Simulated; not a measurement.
**CH₃B (triplet): PBE, BLYP, r2SCAN, B97M-V, PBE0, B3LYP over vertical spin and charge gaps, def2-QZVPP**

How well do these functionals follow the top wave-function level for CH₃B (triplet) over vertical spin and charge gaps?

Program: an electronic-structure code, Gaussian basis. Level of theory: def2-QZVPP, all electrons in the functionals. These are calculated values, not measurements.

To be run: PBE, BLYP, r2SCAN, B97M-V, PBE0, B3LYP, at charge 0, triplet; charge 0, singlet; charge 0, quintet; charge 1, doublet; charge 1, quartet.

2 further runs of the same task are left out: 2 set aside as unsound or not needed.

**1. The geometry**

The geometry is a PBE0/def2-TZVP stationary point (not a proven minimum).

5 atoms, charge 0, spin multiplicity 3.

Atoms are counted from 1 here; the program's logs count them from 0.

Bond lengths: B1–C2 1.496 Å, B1–H3 1.202 Å, B1–H4 1.196 Å, C2–H5 1.082 Å. Angles: C2–B1–H3 119.8°, C2–B1–H4 120.9°, H3–B1–H4 119.3°, B1–C2–H5 144.8°.

No dispersion term is added; B97M-V holds VV10 nonlocal correlation. B3LYP takes the VWN-RPA correlation.

The geometry shown and the zero of energy belong to the point charge 0, triplet. The yardstick, UCCSD(T), and other wave-function levels (R restricted, U unrestricted, valence and pair active spaces) come from earlier runs.

**2. PBE, charge 0, triplet**

File in.yaml:

```yaml
crystal:
  periodic: [false, false, false]
  atoms:
    - {symbol: B, position_ang: [0.000000, 0.050359, 0.739783]}
    - {symbol: C, position_ang: [0.000000, -0.101482, -0.748988]}
    - {symbol: H, position_ang: [0.000000, 1.148901, 1.227395]}
    - {symbol: H, position_ang: [0.000000, -0.908685, 1.455152]}
    - {symbol: H, position_ang: [0.000000, 0.428910, -1.692336]}
basis:
  gaussian: {orbitals: "def2-QZVPP.json"}
magnetization: {spin_polarized: true, initial_magnetization: 2}
hamiltonian: {xc: {name: PBE}}
output: {orbitals: {seedname: orbitals}}
```

Launch:

```console
$ dft run in.yaml --threads 1 --pin off --events-out ev --progress --plain --max-ram 2393MiB
```

Output, shortened:

```text
Functional definition: PBE
  name "PBE"
  cite "Perdew, Burke & Ernzerhof, Phys. Rev. Lett. 77, 3865 (1996) doi:10.1103/PhysRevLett.77.3865"
  parent pbe
[...]
558 factors; their error is unknown
[...]
mean field -1755.85598976 eV, -64.5265174617 hartree, gradient 2.2e-5 eV, S^2 2.005107; 0 other end points of the search recorded, 0 dependent functions left out
reference -1755.85603542 eV, -64.5265191396 hartree; 8, 6 occupied and 196, 198 virtual orbitals, 558 factors
Total energy: -1755.85603542 eV, -64.5265191396 hartree
```

It took 3.7 s on 1 thread of Arm Neoverse V2, shared host; peak memory 0.27 GiB.

From the report: ⟨S²⟩ of the determinant 2.005 (pure triplet: 2.00).

**3. PBE, charge 0, singlet**

Edit in.yaml of step 2 so:

```diff
@@ -10,3 +10,3 @@
   gaussian: {orbitals: "def2-QZVPP.json"}
-magnetization: {spin_polarized: true, initial_magnetization: 2}
+magnetization: {spin_polarized: true, initial_magnetization: 0}
 hamiltonian: {xc: {name: PBE}}
```

The command is unchanged.

Output, shortened:

```text
Functional definition: PBE
  name "PBE"
  cite "Perdew, Burke & Ernzerhof, Phys. Rev. Lett. 77, 3865 (1996) doi:10.1103/PhysRevLett.77.3865"
  parent pbe
[...]
558 factors; their error is unknown
[...]
mean field -1755.84048098 eV, -64.5259475247 hartree, gradient 3.1e-5 eV, S^2 0.657814; 7 other end points of the search recorded, 0 dependent functions left out
reference -1755.84052394 eV, -64.5259491034 hartree; 7, 7 occupied and 197, 197 virtual orbitals, 558 factors
Total energy: -1755.84052394 eV, -64.5259491034 hartree
```

It took 15 s on 1 thread of Arm Neoverse V2, shared host; peak memory 0.33 GiB.

From the report: ⟨S²⟩ of the determinant 0.658 (pure singlet: 0.00). The determinant is far from a pure spin state, so its energy mixes those of several spin states (harmless only where they are near-degenerate, as at dissociation).

From charge 0, triplet: +0.016 eV.

**4. PBE, charge 0, quintet**

Edit in.yaml of step 3 so:

```diff
@@ -10,3 +10,3 @@
   gaussian: {orbitals: "def2-QZVPP.json"}
-magnetization: {spin_polarized: true, initial_magnetization: 0}
+magnetization: {spin_polarized: true, initial_magnetization: 4}
 hamiltonian: {xc: {name: PBE}}
```

The command is unchanged.

Output, shortened:

```text
Functional definition: PBE
  name "PBE"
  cite "Perdew, Burke & Ernzerhof, Phys. Rev. Lett. 77, 3865 (1996) doi:10.1103/PhysRevLett.77.3865"
  parent pbe
[...]
558 factors; their error is unknown
[...]
mean field -1749.28246003 eV, -64.2849447000 hartree, gradient 5.3e-6 eV, S^2 6.007640; 3 other end points of the search recorded, 0 dependent functions left out
reference -1749.28251015 eV, -64.2849465416 hartree; 9, 5 occupied and 195, 199 virtual orbitals, 558 factors
Total energy: -1749.28251015 eV, -64.2849465416 hartree
```

It took 9 s on 1 thread of Arm Neoverse V2, shared host; peak memory 0.27 GiB.

From the report: ⟨S²⟩ of the determinant 6.008 (pure quintet: 6.00).

From charge 0, triplet: +6.574 eV.

**5. PBE, charge 1, doublet**

Edit in.yaml of step 4 so:

```diff
@@ -10,3 +10,4 @@
   gaussian: {orbitals: "def2-QZVPP.json"}
-magnetization: {spin_polarized: true, initial_magnetization: 4}
+total_charge: 1
+magnetization: {spin_polarized: true, initial_magnetization: 1}
 hamiltonian: {xc: {name: PBE}}
```

Launched as before.

Output, shortened:

```text
Functional definition: PBE
  name "PBE"
  cite "Perdew, Burke & Ernzerhof, Phys. Rev. Lett. 77, 3865 (1996) doi:10.1103/PhysRevLett.77.3865"
  parent pbe
[...]
558 factors; their error is unknown
[...]
mean field -1746.25436052 eV, -64.1736640955 hartree, gradient 4.9e-5 eV, S^2 0.769198; 0 other end points of the search recorded, 0 dependent functions left out
reference -1746.25439850 eV, -64.1736654911 hartree; 7, 6 occupied and 197, 198 virtual orbitals, 558 factors
Total energy: -1746.25439850 eV, -64.1736654911 hartree
```

It took 4.7 s on 1 thread of Arm Neoverse V2, shared host; peak memory 0.27 GiB.

From the report: ⟨S²⟩ of the determinant 0.769 (pure doublet: 0.75).

From charge 0, triplet: +9.602 eV.

**6. PBE, charge 1, quartet**

Edit in.yaml of step 5 so:

```diff
@@ -11,3 +11,3 @@
 total_charge: 1
-magnetization: {spin_polarized: true, initial_magnetization: 1}
+magnetization: {spin_polarized: true, initial_magnetization: 3}
 hamiltonian: {xc: {name: PBE}}
```

Same command.

Output, shortened:

```text
Functional definition: PBE
  name "PBE"
  cite "Perdew, Burke & Ernzerhof, Phys. Rev. Lett. 77, 3865 (1996) doi:10.1103/PhysRevLett.77.3865"
  parent pbe
[...]
558 factors; their error is unknown
[...]
mean field -1743.43814238 eV, -64.0701699876 hartree, gradient 4.1e-5 eV, S^2 3.756903; 3 other end points of the search recorded, 0 dependent functions left out
reference -1743.43818376 eV, -64.0701715084 hartree; 8, 5 occupied and 196, 199 virtual orbitals, 558 factors
Total energy: -1743.43818376 eV, -64.0701715084 hartree
```

It took 8 s on 1 thread of Arm Neoverse V2, shared host; peak memory 0.27 GiB.

From the report: ⟨S²⟩ of the determinant 3.757 (pure quartet: 3.75).

From charge 0, triplet: +12.418 eV.

**7. BLYP, charge 0, triplet**

Edit in.yaml of step 6 so:

```diff
@@ -10,5 +10,3 @@
   gaussian: {orbitals: "def2-QZVPP.json"}
-total_charge: 1
-magnetization: {spin_polarized: true, initial_magnetization: 3}
-hamiltonian: {xc: {name: PBE}}
-output: {orbitals: {seedname: orbitals}}
+magnetization: {spin_polarized: true, initial_magnetization: 2}
+hamiltonian: {xc: {name: BLYP}}
```

The command is unchanged.

Output, shortened:

```text
Functional definition: BLYP
  name "BLYP"
  cite "Becke, Phys. Rev. A 38, 3098 (1988) doi:10.1103/PhysRevA.38.3098"
  cite "Lee, Yang & Parr, Phys. Rev. B 37, 785 (1988) doi:10.1103/PhysRevB.37.785"
[...]
558 factors; their error is unknown
[...]
mean field -1757.86403585 eV, -64.6003117943 hartree, gradient 2.5e-5 eV, S^2 2.004304; 0 other end points of the search recorded, 0 dependent functions left out
reference -1757.86435248 eV, -64.6003234305 hartree; 8, 6 occupied and 196, 198 virtual orbitals, 558 factors
Total energy: -1757.86435248 eV, -64.6003234305 hartree
```

It took 4.4 s on 1 thread of Arm Neoverse V2, shared host; peak memory 0.27 GiB.

From the report: ⟨S²⟩ of the determinant 2.004 (pure triplet: 2.00).

**8. BLYP, charge 0, singlet**

Edit in.yaml of step 7 so:

```diff
@@ -10,3 +10,3 @@
   gaussian: {orbitals: "def2-QZVPP.json"}
-magnetization: {spin_polarized: true, initial_magnetization: 2}
+magnetization: {spin_polarized: true, initial_magnetization: 0}
 hamiltonian: {xc: {name: BLYP}}
```

Launched as before.

Output, shortened:

```text
Functional definition: BLYP
  name "BLYP"
  cite "Becke, Phys. Rev. A 38, 3098 (1988) doi:10.1103/PhysRevA.38.3098"
  cite "Lee, Yang & Parr, Phys. Rev. B 37, 785 (1988) doi:10.1103/PhysRevB.37.785"
[...]
558 factors; their error is unknown
[...]
mean field -1757.91428991 eV, -64.6021585972 hartree, gradient 2.2e-5 eV, S^2 0.633769; 7 other end points of the search recorded, 0 dependent functions left out
reference -1757.91459739 eV, -64.6021698967 hartree; 7, 7 occupied and 197, 197 virtual orbitals, 558 factors
Total energy: -1757.91459739 eV, -64.6021698967 hartree
```

It took 17 s on 1 thread of Arm Neoverse V2, shared host; peak memory 0.33 GiB.

From the report: ⟨S²⟩ of the determinant 0.634 (pure singlet: 0.00). The determinant is far from a pure spin state, so its energy mixes those of several spin states (harmless only where they are near-degenerate, as at dissociation).

From charge 0, triplet: -0.050 eV.

**9. BLYP, charge 0, quintet**

Edit in.yaml of step 8 so:

```diff
@@ -10,3 +10,3 @@
   gaussian: {orbitals: "def2-QZVPP.json"}
-magnetization: {spin_polarized: true, initial_magnetization: 0}
+magnetization: {spin_polarized: true, initial_magnetization: 4}
 hamiltonian: {xc: {name: BLYP}}
```

The command is unchanged.

Output, shortened:

```text
Functional definition: BLYP
  name "BLYP"
  cite "Becke, Phys. Rev. A 38, 3098 (1988) doi:10.1103/PhysRevA.38.3098"
  cite "Lee, Yang & Parr, Phys. Rev. B 37, 785 (1988) doi:10.1103/PhysRevB.37.785"
[...]
558 factors; their error is unknown
[...]
mean field -1751.06787881 eV, -64.3505576300 hartree, gradient 2.3e-5 eV, S^2 6.006666; 3 other end points of the search recorded, 0 dependent functions left out
reference -1751.06819594 eV, -64.3505692842 hartree; 9, 5 occupied and 195, 199 virtual orbitals, 558 factors
Total energy: -1751.06819594 eV, -64.3505692842 hartree
```

It took 9 s on 1 thread of Arm Neoverse V2, shared host; peak memory 0.27 GiB.

From the report: ⟨S²⟩ of the determinant 6.007 (pure quintet: 6.00).

From charge 0, triplet: +6.796 eV.

**10. BLYP, charge 1, doublet**

Edit in.yaml of step 9 so:

```diff
@@ -10,3 +10,4 @@
   gaussian: {orbitals: "def2-QZVPP.json"}
-magnetization: {spin_polarized: true, initial_magnetization: 4}
+total_charge: 1
+magnetization: {spin_polarized: true, initial_magnetization: 1}
 hamiltonian: {xc: {name: BLYP}}
```

Same command.

Output, shortened:

```text
Functional definition: BLYP
  name "BLYP"
  cite "Becke, Phys. Rev. A 38, 3098 (1988) doi:10.1103/PhysRevA.38.3098"
  cite "Lee, Yang & Parr, Phys. Rev. B 37, 785 (1988) doi:10.1103/PhysRevB.37.785"
[...]
558 factors; their error is unknown
[...]
mean field -1748.43268002 eV, -64.2537158605 hartree, gradient 5.1e-5 eV, S^2 0.763051; 2 other end points of the search recorded, 0 dependent functions left out
reference -1748.43295207 eV, -64.2537258582 hartree; 7, 6 occupied and 197, 198 virtual orbitals, 558 factors
Total energy: -1748.43295207 eV, -64.2537258582 hartree
```

It took 6 s on 1 thread of Arm Neoverse V2, shared host; peak memory 0.27 GiB.

From the report: ⟨S²⟩ of the determinant 0.763 (pure doublet: 0.75).

From charge 0, triplet: +9.431 eV.

**11. BLYP, charge 1, quartet**

Edit in.yaml of step 10 so:

```diff
@@ -11,3 +11,3 @@
 total_charge: 1
-magnetization: {spin_polarized: true, initial_magnetization: 1}
+magnetization: {spin_polarized: true, initial_magnetization: 3}
 hamiltonian: {xc: {name: BLYP}}
```

The command is unchanged.

Output, shortened:

```text
Functional definition: BLYP
  name "BLYP"
  cite "Becke, Phys. Rev. A 38, 3098 (1988) doi:10.1103/PhysRevA.38.3098"
  cite "Lee, Yang & Parr, Phys. Rev. B 37, 785 (1988) doi:10.1103/PhysRevB.37.785"
[...]
558 factors; their error is unknown
[...]
mean field -1745.47882925 eV, -64.1451638470 hartree, gradient 2.3e-5 eV, S^2 3.756246; 3 other end points of the search recorded, 0 dependent functions left out
reference -1745.47910772 eV, -64.1451740803 hartree; 8, 5 occupied and 196, 199 virtual orbitals, 558 factors
Total energy: -1745.47910772 eV, -64.1451740803 hartree
```

Run time: 8.5 s. Hardware: 1 thread of Arm Neoverse V2, shared host; peak memory 0.27 GiB.

From the report: ⟨S²⟩ of the determinant 3.756 (pure quartet: 3.75).

From charge 0, triplet: +12.385 eV.

**12. r2SCAN, charge 0, triplet**

Edit in.yaml of step 11 so:

```diff
@@ -10,4 +10,3 @@
   gaussian: {orbitals: "def2-QZVPP.json"}
-total_charge: 1
-magnetization: {spin_polarized: true, initial_magnetization: 3}
-hamiltonian: {xc: {name: BLYP}}
+magnetization: {spin_polarized: true, initial_magnetization: 2}
+hamiltonian: {xc: {name: r2SCAN}}
```

The command is unchanged.

Output, shortened:

```text
Functional definition: r2SCAN
  name "r2SCAN"
  cite "Furness, Kaplan, Ning, Perdew & Sun, J. Phys. Chem. Lett. 11, 8208 (2020) doi:10.1021/acs.jpclett.0c02405"
  cite "Furness, Kaplan, Ning, Perdew & Sun, J. Phys. Chem. Lett. 11, 9248 (2020) doi:10.1021/acs.jpclett.0c03077"
  parent r2scan
[...]
558 factors; their error is unknown
[...]
mean field -1757.61969739 eV, -64.5913325217 hartree, gradient 4.3e-5 eV, S^2 2.010078; 0 other end points of the search recorded, 0 dependent functions left out
reference -1757.61971439 eV, -64.5913331463 hartree; 8, 6 occupied and 196, 198 virtual orbitals, 558 factors
Total energy: -1757.61971439 eV, -64.5913331463 hartree
```

Wall time 7.5 s (1 thread of Arm Neoverse V2, shared host); peak memory 0.3 GiB.

From the report: ⟨S²⟩ of the determinant 2.010 (pure triplet: 2.00).

**13. r2SCAN, charge 0, singlet**

Edit in.yaml of step 12 so:

```diff
@@ -10,3 +10,3 @@
   gaussian: {orbitals: "def2-QZVPP.json"}
-magnetization: {spin_polarized: true, initial_magnetization: 2}
+magnetization: {spin_polarized: true, initial_magnetization: 0}
 hamiltonian: {xc: {name: r2SCAN}}
```

Launched as before.

Output, shortened:

```text
Functional definition: r2SCAN
  name "r2SCAN"
  cite "Furness, Kaplan, Ning, Perdew & Sun, J. Phys. Chem. Lett. 11, 8208 (2020) doi:10.1021/acs.jpclett.0c02405"
  cite "Furness, Kaplan, Ning, Perdew & Sun, J. Phys. Chem. Lett. 11, 9248 (2020) doi:10.1021/acs.jpclett.0c03077"
  parent r2scan
[...]
558 factors; their error is unknown
[...]
mean field -1757.51976111 eV, -64.5876599312 hartree, gradient 1.5e-5 eV, S^2 0.814128; 6 other end points of the search recorded, 0 dependent functions left out
reference -1757.51977798 eV, -64.5876605511 hartree; 7, 7 occupied and 197, 197 virtual orbitals, 558 factors
Total energy: -1757.51977798 eV, -64.5876605511 hartree
```

Run time: 38 s. Hardware: 1 thread of Arm Neoverse V2, shared host; peak memory 0.4 GiB.

From the report: ⟨S²⟩ of the determinant 0.814 (pure singlet: 0.00). The determinant is far from a pure spin state, so its energy mixes those of several spin states (harmless only where they are near-degenerate, as at dissociation).

From charge 0, triplet: +0.100 eV.

**14. r2SCAN, charge 0, quintet**

Edit in.yaml of step 13 so:

```diff
@@ -10,3 +10,3 @@
   gaussian: {orbitals: "def2-QZVPP.json"}
-magnetization: {spin_polarized: true, initial_magnetization: 0}
+magnetization: {spin_polarized: true, initial_magnetization: 4}
 hamiltonian: {xc: {name: r2SCAN}}
```

The command is unchanged.

Output, shortened:

```text
Functional definition: r2SCAN
  name "r2SCAN"
  cite "Furness, Kaplan, Ning, Perdew & Sun, J. Phys. Chem. Lett. 11, 8208 (2020) doi:10.1021/acs.jpclett.0c02405"
  cite "Furness, Kaplan, Ning, Perdew & Sun, J. Phys. Chem. Lett. 11, 9248 (2020) doi:10.1021/acs.jpclett.0c03077"
  parent r2scan
[...]
558 factors; their error is unknown
[...]
mean field -1751.05023586 eV, -64.3499092635 hartree, gradient 2.3e-5 eV, S^2 6.015590; 3 other end points of the search recorded, 0 dependent functions left out
reference -1751.05025606 eV, -64.3499100056 hartree; 9, 5 occupied and 195, 199 virtual orbitals, 558 factors
Total energy: -1751.05025606 eV, -64.3499100056 hartree
```

It took 16 s on 1 thread of Arm Neoverse V2, shared host; peak memory 0.31 GiB.

From the report: ⟨S²⟩ of the determinant 6.016 (pure quintet: 6.00).

From charge 0, triplet: +6.569 eV.

**15. r2SCAN, charge 1, doublet**

Edit in.yaml of step 14 so:

```diff
@@ -10,3 +10,4 @@
   gaussian: {orbitals: "def2-QZVPP.json"}
-magnetization: {spin_polarized: true, initial_magnetization: 4}
+total_charge: 1
+magnetization: {spin_polarized: true, initial_magnetization: 1}
 hamiltonian: {xc: {name: r2SCAN}}
```

Same command.

Output, shortened:

```text
Functional definition: r2SCAN
  name "r2SCAN"
  cite "Furness, Kaplan, Ning, Perdew & Sun, J. Phys. Chem. Lett. 11, 8208 (2020) doi:10.1021/acs.jpclett.0c02405"
  cite "Furness, Kaplan, Ning, Perdew & Sun, J. Phys. Chem. Lett. 11, 9248 (2020) doi:10.1021/acs.jpclett.0c03077"
  parent r2scan
[...]
558 factors; their error is unknown
[...]
mean field -1747.82009323 eV, -64.2312037114 hartree, gradient 2.5e-5 eV, S^2 0.771825; 3 other end points of the search recorded, 0 dependent functions left out
reference -1747.82010642 eV, -64.2312041960 hartree; 7, 6 occupied and 197, 198 virtual orbitals, 558 factors
Total energy: -1747.82010642 eV, -64.2312041960 hartree
```

Wall time 12 s (1 thread of Arm Neoverse V2, shared host); peak memory 0.31 GiB.

From the report: ⟨S²⟩ of the determinant 0.772 (pure doublet: 0.75).

From charge 0, triplet: +9.800 eV.

**16. r2SCAN, charge 1, quartet**

Edit in.yaml of step 15 so:

```diff
@@ -11,3 +11,3 @@
 total_charge: 1
-magnetization: {spin_polarized: true, initial_magnetization: 1}
+magnetization: {spin_polarized: true, initial_magnetization: 3}
 hamiltonian: {xc: {name: r2SCAN}}
```

Launched as before.

Output, shortened:

```text
Functional definition: r2SCAN
  name "r2SCAN"
  cite "Furness, Kaplan, Ning, Perdew & Sun, J. Phys. Chem. Lett. 11, 8208 (2020) doi:10.1021/acs.jpclett.0c02405"
  cite "Furness, Kaplan, Ning, Perdew & Sun, J. Phys. Chem. Lett. 11, 9248 (2020) doi:10.1021/acs.jpclett.0c03077"
  parent r2scan
[...]
558 factors; their error is unknown
[...]
mean field -1745.12355471 eV, -64.1321077482 hartree, gradient 3.3e-5 eV, S^2 3.763860; 3 other end points of the search recorded, 0 dependent functions left out
reference -1745.12356845 eV, -64.1321082532 hartree; 8, 5 occupied and 196, 199 virtual orbitals, 558 factors
Total energy: -1745.12356845 eV, -64.1321082532 hartree
```

It took 15 s on 1 thread of Arm Neoverse V2, shared host; peak memory 0.31 GiB.

From the report: ⟨S²⟩ of the determinant 3.764 (pure quartet: 3.75).

From charge 0, triplet: +12.496 eV.

**17. B97M-V, charge 0, triplet**

Edit in.yaml of step 16 so:

```diff
@@ -10,4 +10,3 @@
   gaussian: {orbitals: "def2-QZVPP.json"}
-total_charge: 1
-magnetization: {spin_polarized: true, initial_magnetization: 3}
-hamiltonian: {xc: {name: r2SCAN}}
+magnetization: {spin_polarized: true, initial_magnetization: 2}
+hamiltonian: {xc: {name: B97M-V}}
```

Same command.

Output, shortened:

```text
Functional definition: B97M-V
  name "B97M-V"
  cite "Mardirossian & Head-Gordon, J. Chem. Phys. 142, 074111 (2015) doi:10.1063/1.4907719"
  cite "Becke, J. Chem. Phys. 107, 8554 (1997) doi:10.1063/1.475007"
  cite "Vydrov & Van Voorhis, J. Chem. Phys. 133, 244103 (2010) doi:10.1063/1.3521275"
  # Of w^i u^j: cxij and so on, Table III.
[...]
  gx(w, u) = cx00 + cx01*u + cx02*u^2 + (cx10 + cx11*u)*w
[...]
  gos(w, u) = cos00 + cos01*u + cos03*u^3 + cos10*w + cos32*w^3*u^2
[...]
      + integral(e_c_pw_mod_opposite_spin*gos(b97_w_opposite, b97_u_opposite)) + vv10(b, c)
558 factors; their error is unknown
[...]
mean field -1759.07977394 eV, -64.6449893453 hartree, gradient 2.4e-5 eV, S^2 2.008482; 0 other end points of the search recorded, 0 dependent functions left out
reference -1759.07983777 eV, -64.6449916909 hartree; 8, 6 occupied and 196, 198 virtual orbitals, 558 factors
Total energy: -1759.07983777 eV, -64.6449916909 hartree
```

It took 12 s on 1 thread of Arm Neoverse V2, shared host; peak memory 0.35 GiB.

From the report: ⟨S²⟩ of the determinant 2.008 (pure triplet: 2.00).

**18. B97M-V, charge 0, singlet**

Edit in.yaml of step 17 so:

```diff
@@ -10,3 +10,3 @@
   gaussian: {orbitals: "def2-QZVPP.json"}
-magnetization: {spin_polarized: true, initial_magnetization: 2}
+magnetization: {spin_polarized: true, initial_magnetization: 0}
 hamiltonian: {xc: {name: B97M-V}}
```

Launched as before.

Output, shortened:

```text
Functional definition: B97M-V
  name "B97M-V"
  cite "Mardirossian & Head-Gordon, J. Chem. Phys. 142, 074111 (2015) doi:10.1063/1.4907719"
  cite "Becke, J. Chem. Phys. 107, 8554 (1997) doi:10.1063/1.475007"
  cite "Vydrov & Van Voorhis, J. Chem. Phys. 133, 244103 (2010) doi:10.1063/1.3521275"
  # Of w^i u^j: cxij and so on, Table III.
[...]
  gx(w, u) = cx00 + cx01*u + cx02*u^2 + (cx10 + cx11*u)*w
[...]
  gos(w, u) = cos00 + cos01*u + cos03*u^3 + cos10*w + cos32*w^3*u^2
[...]
      + integral(e_c_pw_mod_opposite_spin*gos(b97_w_opposite, b97_u_opposite)) + vv10(b, c)
558 factors; their error is unknown
[...]
mean field -1758.96388807 eV, -64.6407306181 hartree, gradient 2.5e-5 eV, S^2 0.634854; 6 other end points of the search recorded, 0 dependent functions left out
reference -1758.96395015 eV, -64.6407328993 hartree; 7, 7 occupied and 197, 197 virtual orbitals, 558 factors
Total energy: -1758.96395015 eV, -64.6407328993 hartree
```

It took 55 s on 1 thread of Arm Neoverse V2, shared host; peak memory 0.44 GiB.

From the report: ⟨S²⟩ of the determinant 0.635 (pure singlet: 0.00). The determinant is far from a pure spin state, so its energy mixes those of several spin states (harmless only where they are near-degenerate, as at dissociation).

From charge 0, triplet: +0.116 eV.

(Part 1 of 2 ends here.)
